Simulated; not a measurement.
Work function of relaxed, unreconstructed slabs of fcc Ag (eV), each level at its own lattice constant:

```json
[
 {"face": "(100)", "atoms in the slab": "6", "PBE": "4.26", "PBEsol": "4.40"},
 {"face": "(110)", "atoms in the slab": "12", "PBE": "4.20", "PBEsol": "?"},
 {"face": "(111)", "atoms in the slab": "6", "PBE": "4.43", "PBEsol": "4.59"},
 {"face": "(211)", "atoms in the slab": "24", "PBE": "4.25", "PBEsol": "4.38"}
]
```

Estimate the withheld value from the difference of PBEsol and PBE on the other faces.

Differences: (100) 0.14, (111) 0.16, (211) 0.13; mean 0.14. For the (110) face: 4.20 + (0.14) = 4.34 eV. The run gives 4.32 eV.

The lowest value belongs to the (110) face at every level.

Measured: (100) 4.36 ± 0.05 eV (measured, temperature not stated, sources range from 4.36 to 4.42; as tabulated in Patra et al. (2017), arXiv:1702.08515); (110) 4.1 ± 0.1 eV (measured, temperature not stated, sources range from 4.10 to 4.25; as tabulated in Patra et al. (2017), arXiv:1702.08515); (111) 4.53 ± 0.07 eV (measured, temperature not stated, sources range from 4.53 to 4.75; as tabulated in Patra et al. (2017), arXiv:1702.08515).

The program's density-functional and Hartree–Fock values are scalar-relativistic unless marked +SOC, with PAW data made under PBE.

The program is a code for electronic structure.
